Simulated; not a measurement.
**SiCN (quartet): one geometry, many settings at distance N2–Si3 = 2.675 Å**

What do other methods and options give for SiCN (quartet) at this geometry, and how long do they take?

Method: the settings change from run to run; program: unnamed code, Gaussian basis.

25 further runs of the same task are left out: 5 for a known fault of the program, 2 for a mislabelled method, 11 that didn't finish, 7 set aside as unsound or not needed.

**1. The geometry**

The geometry derives from a PBE0/def2-TZVP stationary point (not a proven minimum). One bond is set to the value named and the two fragments are kept rigid.

3 atoms, charge 0, spin multiplicity 4.

Atoms are counted from 1 here; the program's logs count them from 0.

Bond lengths: C1–N2 1.181 Å.

**2. CCSD(T) on ROHF/6-31G**

Contents of in.yaml:

```yaml
crystal:
  periodic: [false, false, false]
  atoms:
    - {symbol: C, position_ang: [0.000000, 0.000000, -1.679067]}
    - {symbol: N, position_ang: [0.000000, 0.000000, -0.497967]}
    - {symbol: Si, position_ang: [0.000000, 0.000000, 2.177033]}
basis:
  gaussian: {orbitals: 6-31G}
magnetization: {spin_polarized: false, initial_magnetization: 3}
correlation: {method: ccsd_t, electrons: valence}
scf: {lower_state_search: off}
output: {forces: true}
```

Run with:

```console
$ dft run in.yaml --threads 1 --pin off --events-out ev --progress --plain --max-ram 2393MiB
```

Output, cut to the lines that bear on the results:

```text
Functional definition: HF
  name "HF"
  cite "Fock, Z. Phys. 61, 126 (1930) doi:10.1007/BF01340294"
  parent pbe
[...]
399 factors; integrals over basis functions are off by at most 1.9e-4 eV
[...]
mean field -10366.85587210 eV, -380.9749263923 hartree, gradient 7.4e-6 eV, S^2 3.750000; 0 other end points of the search recorded, 0 dependent functions left out
7 core orbitals not correlated: weight in the atoms' cores, before any rotation towards them, 1.000 or more for the frozen orbitals, at most 0.000 for the correlated occupied ones
reference -10366.85587210 eV, -380.9749263923 hartree; 8, 5 occupied and 16, 19 virtual orbitals, 399 factors
second order -6.21393917 eV of doubles, -0.07562068 eV of singles
cycle   1  -5.92198768 eV  change    3.7e-1 eV  update   1.3e-1
[...]
cycle  20  -6.61375221 eV  change    9.7e-7 eV  update   3.5e-7
perturbative correction -0.25050859 eV, -0.0092060209 hartree
[...]
Total energy: -10373.72013290 eV, -381.2271833240 hartree
Atom 0 at     0.000000     0.000000    -1.679067 Å, force    -0.000000     0.000000    -2.266276 eV/Å
Atom 1 at     0.000000     0.000000    -0.497967 Å, force     0.000000    -0.000000     2.667132 eV/Å
Atom 2 at     0.000000     0.000000     2.177033 Å, force     0.000000     0.000000    -0.400855 eV/Å
Dipole moment:    -0.000000    -0.000000    -0.555233 e Å
Checks for a lower state left out: starts, cluster_reference, orbital_swaps, neighbouring_geometries, increment
```

Wall time 0.81 s (1 thread of Intel Xeon 6975P-C, shared host).

From the report: correlation -6.8643 eV; T1 0.046; largest double amplitude 0.11.

**3. CCSDT on UHF/STO-3G**

Contents of in.yaml:

```yaml
crystal:
  periodic: [false, false, false]
  atoms:
    - {symbol: C, position_ang: [0.000000, 0.000000, -1.679067]}
    - {symbol: N, position_ang: [0.000000, 0.000000, -0.497967]}
    - {symbol: Si, position_ang: [0.000000, 0.000000, 2.177033]}
basis:
  gaussian: {orbitals: STO-3G}
magnetization: {spin_polarized: true, initial_magnetization: 3}
correlation: {method: ccsdt, electrons: outside_noble_gas}
output: {forces: true}
```

Same command.

Output, cut to the lines that bear on the results:

```text
Functional definition: HF
  name "HF"
  cite "Fock, Z. Phys. 61, 126 (1930) doi:10.1007/BF01340294"
  parent pbe
[...]
303 factors; integrals over basis functions are off by at most 3.6e-8 eV
[...]
mean field -10244.96384748 eV, -376.4954771090 hartree, gradient 3.1e-6 eV, S^2 4.323189; 17 other end points of the search recorded, 0 dependent functions left out
determinant -10244.96384748 eV, -376.4954771090 hartree, with singles and doubles -10249.30046341 eV, -376.6548448049 hartree
determinant -10244.21890416 eV, -376.4681009470 hartree, with singles and doubles -10248.67081837 eV, -376.6317057767 hartree
determinant -10243.26976156 eV, -376.4332205995 hartree, with singles and doubles -10246.55693234 eV, -376.5540218979 hartree
determinant -10242.62492906 eV, -376.4095234424 hartree, with singles and doubles -10245.95391867 eV, -376.5318615542 hartree
determinant -10242.61194653 eV, -376.4090463431 hartree, with singles and doubles -10245.94391825 eV, -376.5314940453 hartree
7 core orbitals not correlated: weight in the atoms' cores, before any rotation towards them, 1.000 or more for the frozen orbitals, at most 0.000 for the correlated occupied ones
reference -10244.96384748 eV, -376.4954771090 hartree; 8, 5 occupied and 4, 7 virtual orbitals, 303 factors
second order -2.65895298 eV of doubles, -0.00000000 eV of singles
cycle   1  -2.97659787 eV  change   -3.2e-1 eV  update   1.2e-1
[...]
cycle  28  -4.41532904 eV  change   -4.7e-7 eV  update   2.9e-7
[...]
Total energy: -10249.37917652 eV, -376.6577374585 hartree
Atom 0 at     0.000000     0.000000    -1.679067 Å, force    -0.000000     0.000000    -5.092208 eV/Å
Atom 1 at     0.000000     0.000000    -0.497967 Å, force     0.000000    -0.000000     5.413811 eV/Å
Atom 2 at     0.000000     0.000000     2.177033 Å, force     0.000000    -0.000000    -0.321603 eV/Å
Dipole moment:     0.000000    -0.000000    -0.318203 e Å
```

Run time: 3.1 s. Hardware: 1 thread of Intel Xeon 6975P-C, shared host.

From the report: ⟨S²⟩ of the determinant 4.323 (pure quartet: 3.75); correlation -4.4153 eV; T1 0.085; largest double amplitude 0.15. The determinant is far from a pure spin state, so its energy mixes those of several spin states (harmless only where they are near-degenerate, as at dissociation).

**4. CCSD(T)/def2-SVP**

Changes to in.yaml since step 3:

```diff
@@ -7,5 +7,5 @@
 basis:
-  gaussian: {orbitals: STO-3G}
+  gaussian: {orbitals: def2-SVP}
 magnetization: {spin_polarized: true, initial_magnetization: 3}
-correlation: {method: ccsdt, electrons: outside_noble_gas}
-output: {forces: true}
+hamiltonian: {xc: {name: PBE0}}
+correlation: {method: ccsd_t, electrons: valence, diis_vectors: 4}
```

Same command.

Output, cut to the lines that bear on the results:

```text
Functional definition: PBE0
  name "PBE0"
  cite "Adamo & Barone, J. Chem. Phys. 110, 6158 (1999) doi:10.1063/1.478522"
  cite "Perdew, Burke & Ernzerhof, Phys. Rev. Lett. 77, 3865 (1996) doi:10.1103/PhysRevLett.77.3865"
  parent pbe
[...]
454 factors; integrals over basis functions are off by at most 9.9e-4 eV
[...]
mean field -10386.36129622 eV, -381.6917375076 hartree, gradient 6.7e-6 eV, S^2 3.773652; 7 other end points of the search recorded, 0 dependent functions left out
7 core orbitals not correlated: weight in the atoms' cores, before any rotation towards them, 1.000 or more for the frozen orbitals, at most 0.000 for the correlated occupied ones
reference -10363.54657976 eV, -380.8533121421 hartree; 8, 5 occupied and 31, 34 virtual orbitals, 454 factors
second order -9.45347654 eV of doubles, -0.34586211 eV of singles
cycle   1  -8.89176659 eV  change    8.9e-1 eV  update   1.6e-1
[...]
cycle  15  -9.67945755 eV  change    7.2e-6 eV  update   7.5e-6
perturbative correction -0.51328612 eV, -0.0188629169 hartree
Total energy: -10373.73932343 eV, -381.2278885631 hartree
```

Wall time 2.2 s (1 thread of Intel Xeon 6975P-C, shared host).

From the report: ⟨S²⟩ of the determinant 3.774 (pure quartet: 3.75); correlation -10.1927 eV; T1 0.022; largest double amplitude 0.10. The orbitals are Kohn-Sham ones, so correlation energy and T1 don't compare with those on Hartree-Fock orbitals.

**5. MP2 on ROHF/cc-pVDZ**

Contents of in.yaml:

```yaml
crystal:
  periodic: [false, false, false]
  atoms:
    - {symbol: C, position_ang: [0.000000, 0.000000, -1.679067]}
    - {symbol: N, position_ang: [0.000000, 0.000000, -0.497967]}
    - {symbol: Si, position_ang: [0.000000, 0.000000, 2.177033]}
basis:
  gaussian: {orbitals: cc-pVDZ}
magnetization: {spin_polarized: false, initial_magnetization: 3}
correlation: {method: mp2, electrons: all}
```

The command is unchanged.

Output, cut to the lines that bear on the results:

```text
Functional definition: HF
  name "HF"
  cite "Fock, Z. Phys. 61, 126 (1930) doi:10.1007/BF01340294"
  parent pbe
[...]
456 factors; integrals over basis functions are off by at most 9.8e-4 eV
[...]
mean field -10368.81904016 eV, -381.0470714879 hartree, gradient 5.1e-6 eV, S^2 3.750000; 15 other end points of the search recorded, 0 dependent functions left out
[...]
reference -10368.81904016 eV, -381.0470714879 hartree; 15, 12 occupied and 31, 34 virtual orbitals, 456 factors
second order -8.97459672 eV of doubles, -0.12989822 eV of singles
Total energy: -10377.92353510 eV, -381.3816555057 hartree
```

Wall time 1.8 s (1 thread of Intel Xeon 6975P-C, shared host).

**6. NEVPT4(SD)(9,6)/6-31G**

Changes to in.yaml since step 5:

```diff
@@ -7,4 +7,5 @@
 basis:
-  gaussian: {orbitals: cc-pVDZ}
+  gaussian: {orbitals: 6-31G, point_charges: [{charge: 1.00, position_ang: [3.559, -0.124, -0.871]}]}
 magnetization: {spin_polarized: false, initial_magnetization: 3}
-correlation: {method: mp2, electrons: all}
+correlation: {method: fic_nevpt4_sd, electrons: outside_noble_gas, active_space: {window: {electrons: 9, orbitals: 6}}}
+scf: {lower_state_search: light}
```

The command is unchanged.

Output, cut to the lines that bear on the results:

```text
Functional definition: HF
  name "HF"
  cite "Fock, Z. Phys. 61, 126 (1930) doi:10.1007/BF01340294"
  parent pbe
[...]
399 factors; integrals over basis functions are off by at most 1.9e-4 eV
[...]
mean field -10366.89975447 eV, -380.9765390398 hartree, gradient 2.6e-6 eV, S^2 3.750000; 11 other end points of the search recorded, 0 dependent functions left out
reference -10366.89975447 eV, -380.9765390398 hartree; 15, 12 occupied and 16, 19 virtual orbitals, 399 factors
state -10366.90185821 eV, -380.9766163509 hartree
state -10366.90185821 eV, -380.9766163509 hartree; corrected -10373.39045155 eV, -381.2150677577 hartree
WARN: 2 active orbitals are nearly empty or full. The corrections depend on them more than the energy does, and are more stable in an active space without them
Total energy: -10373.39045155 eV, -381.2150677577 hartree
```

It took 1 s on 1 thread of Intel Xeon 6975P-C, shared host.

From the report: 20 determinants; active occupations 2.00, 2.00, 2.00, 1.00, 1.00, 1.00. The report marks this result as in doubt.

**7. CCSD on UHF/cc-pVDZ**

Contents of in.yaml:

```yaml
crystal:
  periodic: [false, false, false]
  atoms:
    - {symbol: C, position_ang: [0.000000, 0.000000, -1.679067]}
    - {symbol: N, position_ang: [0.000000, 0.000000, -0.497967]}
    - {symbol: Si, position_ang: [0.000000, 0.000000, 2.177033]}
basis:
  gaussian: {orbitals: cc-pVDZ}
magnetization: {spin_polarized: true, initial_magnetization: 3}
correlation: {method: ccsd, electrons: all}
scf: {omitted_lower_state_checks: [cluster_reference]}
output: {forces: true}
```

The command is unchanged.

Output, cut to the lines that bear on the results:

```text
Functional definition: HF
  name "HF"
  cite "Fock, Z. Phys. 61, 126 (1930) doi:10.1007/BF01340294"
  parent pbe
[...]
456 factors; integrals over basis functions are off by at most 9.8e-4 eV
[...]
mean field -10369.46442396 eV, -381.0707889050 hartree, gradient 4.9e-6 eV, S^2 4.226089; 15 other end points of the search recorded, 0 dependent functions left out
reference -10369.46442396 eV, -381.0707889050 hartree; 15, 12 occupied and 31, 34 virtual orbitals, 456 factors
second order -7.54590079 eV of doubles, -0.00000000 eV of singles
cycle   1  -7.99634005 eV  change   -4.5e-1 eV  update   1.3e-1
[...]
cycle  19  -9.17007936 eV  change   -1.1e-6 eV  update   3.8e-7
[...]
Total energy: -10378.63450332 eV, -381.4077831057 hartree
Atom 0 at     0.000000     0.000000    -1.679067 Å, force    -0.000000    -0.000000     0.023327 eV/Å
Atom 1 at     0.000000     0.000000    -0.497967 Å, force     0.000000    -0.000000     0.192144 eV/Å
Atom 2 at     0.000000     0.000000     2.177033 Å, force    -0.000000     0.000000    -0.215472 eV/Å
Dipole moment:    -0.000000     0.000000    -0.522086 e Å
Checks for a lower state left out: cluster_reference
```

Wall time 7.5 s (1 thread of Intel Xeon 6975P-C, shared host).

From the report: ⟨S²⟩ of the determinant 4.226 (pure quartet: 3.75); correlation -9.1701 eV; T1 0.053; largest double amplitude 0.11.

**8. CCSD(T)/cc-pVDZ**

Changes to in.yaml since step 7:

```diff
@@ -9,4 +9,4 @@
 magnetization: {spin_polarized: true, initial_magnetization: 3}
-correlation: {method: ccsd, electrons: all}
+hamiltonian: {xc: {name: B3LYP}}
+correlation: {method: ccsd_t, electrons: outside_noble_gas, diis_vectors: 2}
 scf: {omitted_lower_state_checks: [cluster_reference]}
-output: {forces: true}
```

Launched as before.

Output, cut to the lines that bear on the results:

```text
Functional definition: B3LYP
  name "B3LYP"
  cite "Stephens, Devlin, Chabalowski & Frisch, J. Phys. Chem. 98, 11623 (1994) doi:10.1021/j100096a001"
  cite "Becke, Phys. Rev. A 38, 3098 (1988) doi:10.1103/PhysRevA.38.3098"
  cite "Lee, Yang & Parr, Phys. Rev. B 37, 785 (1988) doi:10.1103/PhysRevB.37.785"
  cite "Vosko, Wilk & Nusair, Can. J. Phys. 58, 1200 (1980) doi:10.1139/p80-159"
[...]
456 factors; integrals over basis functions are off by at most 9.8e-4 eV
[...]
mean field -10398.02779256 eV, -382.1204733403 hartree, gradient 6.3e-6 eV, S^2 3.763083; 6 other end points of the search recorded, 0 dependent functions left out
7 core orbitals not correlated: weight in the atoms' cores, before any rotation towards them, 1.000 or more for the frozen orbitals, at most 0.000 for the correlated occupied ones
reference -10368.30631228 eV, -381.0282290860 hartree; 8, 5 occupied and 31, 34 virtual orbitals, 456 factors
second order -9.68286820 eV of doubles, -0.43629927 eV of singles
cycle   1  -9.11296199 eV  change    9.9e-1 eV  update   1.6e-1
[...]
cycle  17  -9.93850288 eV  change   -4.1e-7 eV  update   1.2e-5
perturbative correction -0.52943663 eV, -0.0194564371 hartree
Total energy: -10378.77425179 eV, -381.4129187673 hartree
Checks for a lower state left out: cluster_reference
```

Wall time 2.3 s (1 thread of Intel Xeon 6975P-C, shared host).

From the report: ⟨S²⟩ of the determinant 3.763 (pure quartet: 3.75); correlation -10.4679 eV; T1 0.027; largest double amplitude 0.10. The orbitals are Kohn-Sham ones, so correlation energy and T1 don't compare with those on Hartree-Fock orbitals.

**9. CCSD on UHF/cc-pVDZ**

Changes to in.yaml since step 8:

```diff
@@ -9,4 +9,4 @@
 magnetization: {spin_polarized: true, initial_magnetization: 3}
-hamiltonian: {xc: {name: B3LYP}}
-correlation: {method: ccsd_t, electrons: outside_noble_gas, diis_vectors: 2}
-scf: {omitted_lower_state_checks: [cluster_reference]}
+correlation: {method: ccsd, electrons: outside_noble_gas}
+accuracy: high
+scf: {lower_state_search: light}
```

The command is unchanged.

Output, cut to the lines that bear on the results:

```text
Functional definition: HF
  name "HF"
  cite "Fock, Z. Phys. 61, 126 (1930) doi:10.1007/BF01340294"
  parent pbe
[...]
901 factors; integrals over basis functions are off by at most 3.6e-9 eV
[...]
mean field -10369.46448762 eV, -381.0707912446 hartree, gradient 1.6e-8 eV, S^2 4.226081; 18 other end points of the search recorded, 0 dependent functions left out
determinant -10369.46448762 eV, -381.0707912446 hartree, with singles and doubles -10378.36323810 eV, -381.3978142929 hartree
determinant -10368.93083353 eV, -381.0511798186 hartree, with singles and doubles -10377.64762219 eV, -381.3715158931 hartree
determinant -10368.88173245 eV, -381.0493753869 hartree, with singles and doubles -10378.20904933 eV, -381.3921479600 hartree
determinant -10368.83164448 eV, -381.0475346880 hartree, with singles and doubles -10377.14353011 eV, -381.3529908510 hartree
[...]
determinant -10366.34549051 eV, -380.9561702148 hartree, with singles and doubles -10374.73595429 eV, -381.2645140717 hartree
determinant -10366.24029356 eV, -380.9523042983 hartree, with singles and doubles -10375.07502391 eV, -381.2769746501 hartree
determinant -10369.46448762 eV, -381.0707912446 hartree, with singles and doubles -10378.39608651 eV, -381.3990214498 hartree
determinant -10368.88173245 eV, -381.0493753869 hartree, with singles and doubles -10378.38265837 eV, -381.3985279746 hartree
7 core orbitals not correlated: weight in the atoms' cores, before any rotation towards them, 1.000 or more for the frozen orbitals, at most 0.000 for the correlated occupied ones
reference -10369.46448762 eV, -381.0707912446 hartree; 8, 5 occupied and 31, 34 virtual orbitals, 901 factors
second order -7.28862414 eV of doubles, -0.00000000 eV of singles
cycle   1  -8.93159585 eV  change    3.0e-6 eV  update   1.5e-6
[...]
cycle  14  -8.93158546 eV  change  -6.3e-10 eV  update  6.8e-10
Total energy: -10378.39607308 eV, -381.3990209562 hartree
```

It took 9 s on 1 thread of Intel Xeon 6975P-C, shared host.

From the report: ⟨S²⟩ of the determinant 4.226 (pure quartet: 3.75); correlation -8.9316 eV; T1 0.077; largest double amplitude 0.11.

**10. CASSCF(5,7)/STO-3G**

Contents of in.yaml:

```yaml
crystal:
  periodic: [false, false, false]
  atoms:
    - {symbol: C, position_ang: [0.000000, 0.000000, -1.679067]}
    - {symbol: N, position_ang: [0.000000, 0.000000, -0.497967]}
    - {symbol: Si, position_ang: [0.000000, 0.000000, 2.177033]}
basis:
  gaussian: {orbitals: STO-3G}
magnetization: {spin_polarized: false, initial_magnetization: 3}
correlation: {active_space: {window: {electrons: 5, orbitals: 7}}}
scf: {lower_state_search: light}
```

Launched as before.

Output, cut to the lines that bear on the results:

```text
Functional definition: HF
  name "HF"
  cite "Fock, Z. Phys. 61, 126 (1930) doi:10.1007/BF01340294"
  parent pbe
[...]
226 factors; integrals over basis functions are off by at most 2.6e-5 eV
[...]
mean field -10244.22816354 eV, -376.4684412228 hartree, gradient 2.7e-6 eV, S^2 3.750000; 16 other end points of the search recorded, 0 dependent functions left out
reference -10244.22816354 eV, -376.4684412228 hartree; 15, 12 occupied and 4, 7 virtual orbitals, 226 factors
state -10245.49044875 eV, -376.5148293486 hartree
Total energy: -10245.49044875 eV, -376.5148293486 hartree
```

It took 3.4 s on 1 thread of Intel Xeon 6975P-C, shared host.

From the report: 245 determinants; active occupations 1.90, 1.00, 1.00, 1.00, 0.10, 0.00, 0.00.

**11. All runs side by side**

Where basis and cores are those of an earlier RCCSDT(Q)/cc-pVDZ run (-10378.9195 eV), and the state is the same kind, the miss against it is given. † marks a result that the program doubts.

```
                                          level         correlated  functions  energy (eV)  from RCCSDT(Q) (meV)    time
                          CCSD(T) on ROHF/6-31G            valence         31  -10373.7201                        0.81 s
                            CCSDT on UHF/STO-3G  outside noble gas         19  -10249.3792                         3.1 s
            CCSD(T)/def2-SVP (on PBE0 orbitals)            valence         46  -10373.7393                         2.2 s
                            MP2 on ROHF/cc-pVDZ                all         46  -10377.9235                         1.8 s
NEVPT4(SD)(9,6)/6-31G (beside a point charge) †  outside noble gas         31  -10373.3905                           1 s
                            CCSD on UHF/cc-pVDZ                all         46  -10378.6345                         7.5 s
            CCSD(T)/cc-pVDZ (on B3LYP orbitals)  outside noble gas         46  -10378.7743                 145.2   2.3 s
                            CCSD on UHF/cc-pVDZ  outside noble gas         46  -10378.3961                 523.4     9 s
                             CASSCF(5,7)/STO-3G                            19  -10245.4904                         3.4 s
```

**12. Summary of results**

| quantity | value |
| --- | --- |
| runs | 9 |
| quickest | CCSD(T) on ROHF/6-31G, 0.81 s |
| slowest | CCSD on UHF/cc-pVDZ, 9 s |

Total energies in different bases, with other cores or another treatment of relativity can't be set against each other. CCSD on UHF/cc-pVDZ took 11 times as long as CCSD(T) on ROHF/6-31G; the jobs differ in more than the method. Among the correlated runs with a miss given, it spans +145 to +523 meV. Cores frozen from Kohn-Sham orbitals shift the total energy.
